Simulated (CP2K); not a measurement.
# HCN (hydrogen cyanide) at PBE/DZVP-MOLOPT-SR-GTH (core potential)

What is the vertical singlet–triplet gap of HCN (hydrogen cyanide) at PBE/DZVP-MOLOPT-SR-GTH (core potential)? 

The results are computed with CP2K 2026.2.

4 further runs of the same task are left out: 3 that didn't finish, 1 set aside as unsound or not needed.

**Measured values to compare with.**

From NIST CCCBDB, for the gas: dipole moment 2.98 D.

How close the calculation comes is told below.

## 1. Starting point

The species is HCN (3 atoms), meant as a singlet with charge 0. SMILES: `C#N`. Geometry: relaxed at PBE0-D4/def2-TZVP.

Bond lengths: C1–N2 1.146 Å, C1–H3 1.069 Å. Angles: N2–C1–H3 180.0°.

## 2. The energy at PBE/DZVP-MOLOPT-SR-GTH (core potential)

File run.inp:

```
&GLOBAL
   PROJECT_NAME run
   RUN_TYPE ENERGY
   PRINT_LEVEL MEDIUM
&END
&FORCE_EVAL
   METHOD Quickstep
   &DFT
      BASIS_SET_FILE_NAME BASIS_MOLOPT
      POTENTIAL_FILE_NAME GTH_POTENTIALS
      &QS
         METHOD GPW
         EPS_DEFAULT 1.0E-10
      &END
      ! real-space grids
      &MGRID
         CUTOFF 400
         REL_CUTOFF 50
         NGRIDS 4
      &END
      &POISSON
         PERIODIC NONE
         POISSON_SOLVER MULTIPOLE
      &END
      ! SCF settings
      &SCF
         SCF_GUESS ATOMIC
         EPS_SCF 1.0E-06
         MAX_SCF 40
         &OT
            MINIMIZER DIIS
            PRECONDITIONER FULL_ALL
         &END
         &OUTER_SCF
            EPS_SCF 1.0E-06
            MAX_SCF 10
         &END
      &END
      &XC
         &XC_FUNCTIONAL PBE
         &END
      &END
      &PRINT
         &MOMENTS
            PERIODIC F
            REFERENCE COM
            MAX_MOMENT 1
         &END
         &MO_CUBES
            NLUMO 5
            NHOMO -1
            WRITE_CUBE F
         &END
         &HIRSHFELD OFF
         &END
      &END
   &END
   &SUBSYS
      ! vacuum box
      &CELL
         ABC 7.5 9.1 7.5
         PERIODIC NONE
      &END
      &COORD
         C     -0.005600    -0.024400    -0.005600
         N      0.252000     1.061000     0.255200
         H     -0.246400    -1.036600    -0.249500
      &END
      &TOPOLOGY
         &CENTER_COORDINATES
         &END
      &END
      &KIND C
         BASIS_SET DZVP-MOLOPT-SR-GTH-q4
         POTENTIAL GTH-PBE-q4
      &END
      &KIND N
         BASIS_SET DZVP-MOLOPT-SR-GTH-q5
         POTENTIAL GTH-PBE-q5
      &END
      &KIND H
         BASIS_SET DZVP-MOLOPT-SR-GTH-q1
         POTENTIAL GTH-PBE-q1
      &END
   &END
&END
```

Command:

```bash
OMP_NUM_THREADS=1 cp2k.psmp -i run.inp > run.out 2>&1
```

Log:

```text
CP2K| version string:                                       CP2K version 2026.2
[...]
 GLOBAL| Method name                                                        CP2K
[...]
 GLOBAL| Run type                                                         ENERGY
[...]
 DFT| Spin restricted Kohn-Sham (RKS) calculation                            RKS
 DFT| Multiplicity                                                             1
[...]
 DFT| Charge                                                                   0
[...]
 FUNCTIONAL| PBE:
 QS| Method:                                                                 GPW
[...]
 QS| Density cutoff [a.u.]:                                                200.0
[...]
 QS| Relative density cutoff [a.u.]:                                        25.0
[...]
                             - Atoms:                                          3
[...]
                             - Spherical basis functions:                     31
[...]
 Number of electrons:                                                         10
[...]
     1 OT DIIS     0.15E+00    0.6     0.27214681       -15.1330115707 -1.51E+01
[...]
    20 OT DIIS     0.15E+00    0.6     0.00000055       -16.1814642030 -1.57E-11
  *** SCF run converged in    20 steps ***
[...]
  Overlap energy of the core charge distribution:               0.00000934729430
  Self energy of the core charge distribution:                -39.59610072538000
  Core Hamiltonian energy:                                     11.73639044407496
  Hartree energy:                                              16.18851288937291
  Exchange-correlation energy:                                 -4.51027615834148
  Total energy:                                               -16.18146420297931
[...]
                     Mulliken Population Analysis
 #  Atom  Element  Kind  Atomic population                           Net charge
       1     C        1          3.725938                              0.274062
       2     N        2          5.321584                             -0.321584
       3     H        3          0.952478                              0.047522
 # Total charge                             10.000000                  0.000000
[...]
  Dipole moment [Debye]
    X= -0.6691510E+00 Y= -0.2795328E+01 Z= -0.6775989E+00  Total=      2.9530933
[...]
 HOMO - LUMO gap [eV] :    8.271291
 ENERGY| Total FORCE_EVAL ( QS ) energy [hartree]            -16.181464202979306
[...]
```

Wall time 13 s (1 thread of Arm Neoverse V2, shared host); peak memory 0.51 GiB.

## 3. The triplet, same level

File molecule.xyz:

```xyz
3

C     -0.005600    -0.024400    -0.005600
N      0.252000     1.061000     0.255200
H     -0.246400    -1.036600    -0.249500
```

File qs.inp:

```
&FORCE_EVAL
   METHOD Quickstep
   &DFT
      BASIS_SET_FILE_NAME BASIS_MOLOPT
      POTENTIAL_FILE_NAME GTH_POTENTIALS
      CHARGE 0
      MULTIPLICITY 3
      UNRESTRICTED_KOHN_SHAM T
      &QS
         METHOD GPW
         EPS_DEFAULT 1.0E-10
      &END QS
      &MGRID
         CUTOFF 400
         REL_CUTOFF 50
         NGRIDS 4
      &END MGRID
      &POISSON
         PERIODIC NONE
         POISSON_SOLVER MULTIPOLE
      &END POISSON
      &SCF
         SCF_GUESS ATOMIC
         EPS_SCF 1.0E-06
         MAX_SCF 40
         &OT ON
            MINIMIZER CG
            PRECONDITIONER FULL_ALL
         &END OT
         &OUTER_SCF
            EPS_SCF 1.0E-06
            MAX_SCF 8
         &END OUTER_SCF
      &END SCF
      &XC
         &XC_FUNCTIONAL PBE
         &END XC_FUNCTIONAL
      &END XC
      &PRINT
         &MOMENTS
            PERIODIC F
            REFERENCE COM
            MAX_MOMENT 1
         &END MOMENTS
         &MO_CUBES
            NLUMO 1
            NHOMO -1
            WRITE_CUBE F
         &END MO_CUBES
         &HIRSHFELD OFF
         &END HIRSHFELD
      &END PRINT
   &END DFT
   &SUBSYS
      &CELL
         ABC [angstrom] 7.5 9.1 7.5
         PERIODIC NONE
      &END CELL
      &TOPOLOGY
         COORD_FILE_NAME molecule.xyz
         COORD_FILE_FORMAT XYZ
         &CENTER_COORDINATES
         &END CENTER_COORDINATES
      &END TOPOLOGY
      &KIND C
         BASIS_SET DZVP-MOLOPT-SR-GTH-q4
         POTENTIAL GTH-PBE-q4
      &END KIND
      &KIND N
         BASIS_SET DZVP-MOLOPT-SR-GTH-q5
         POTENTIAL GTH-PBE-q5
      &END KIND
      &KIND H
         BASIS_SET DZVP-MOLOPT-SR-GTH-q1
         POTENTIAL GTH-PBE-q1
      &END KIND
   &END SUBSYS
&END FORCE_EVAL
&GLOBAL
   PROJECT_NAME qs
   RUN_TYPE ENERGY
   PRINT_LEVEL MEDIUM
&END GLOBAL
```

Command:

```bash
OMP_NUM_THREADS=1 cp2k.psmp qs.inp > qs.out
```

Log:

```text
CP2K| version string:                                       CP2K version 2026.2
[...]
 GLOBAL| Method name                                                        CP2K
[...]
 GLOBAL| Run type                                                         ENERGY
[...]
 DFT| Spin unrestricted (spin-polarized) Kohn-Sham calculation               UKS
 DFT| Multiplicity                                                             3
[...]
 DFT| Charge                                                                   0
[...]
 FUNCTIONAL| PBE:
 QS| Method:                                                                 GPW
[...]
 QS| Density cutoff [a.u.]:                                                200.0
[...]
 QS| Relative density cutoff [a.u.]:                                        25.0
[...]
                             - Atoms:                                          3
[...]
                             - Spherical basis functions:                     31
[...]
 Number of electrons:                                                          6
[...]
     1 OT CG       0.15E+00    0.9     0.13523518       -15.1485547910 -1.51E+01
[...]
    31 OT CG       0.30E+00    0.9     0.00000087       -15.9365796404 -7.63E-11
  *** SCF run converged in    31 steps ***
[...]
  Overlap energy of the core charge distribution:               0.00000934729430
  Self energy of the core charge distribution:                -39.59610072538000
  Core Hamiltonian energy:                                     12.16931869932665
  Hartree energy:                                              16.07105825806950
  Exchange-correlation energy:                                 -4.58086521972572
  Total energy:                                               -15.93657964041526
[...]
                     Mulliken Population Analysis
 #  Atom  Element  Kind  Atomic population (alpha,beta) Net charge  Spin moment
       1     C        1         2.429017     1.348887     0.222096     1.080130
       2     N        2         3.085152     2.179843    -0.264995     0.905309
       3     H        3         0.485831     0.471270     0.042899     0.014562
 # Total charge and spin        6.000000     4.000000    -0.000000     2.000000
[...]
  Dipole moment [Debye]
    X= -0.5170706E+00 Y= -0.2161098E+01 Z= -0.5229528E+00  Total=      2.2828025
[...]
 HOMO - LUMO gap [eV] :    1.481510
 ENERGY| Total FORCE_EVAL ( QS ) energy [hartree]            -15.936579640415260
[...]
```

Wall time 47 s (1 thread of Arm Neoverse V2, shared host); peak memory 0.64 GiB.

## 4. Summary of results

Level: PBE/DZVP-MOLOPT-SR-GTH (core potential).

```
                                        quantity         value
                           singlet: total energy  -16.18146 Eh
                          singlet: dipole moment        2.95 D
                            singlet: HOMO energy      -8.92 eV
                            singlet: LUMO energy      -0.65 eV
                          singlet: HOMO–LUMO gap       8.27 eV
                           triplet: total energy  -15.93658 Eh
                          triplet: dipole moment        2.28 D
     triplet: HOMO energy (highest over α and β)      -2.32 eV
                                   triplet: ⟨S²⟩         2.006
vertical energy of the triplet above the singlet      6.664 eV
```

**Reading.** At this shape the triplet lies 6.66 eV (643 kJ/mol) above the singlet. At PBE/DZVP-MOLOPT-SR-GTH: The measured dipole moment is 2.98 D (NIST CCCBDB); the computed value is 0.03 D (0.9 %) too low.
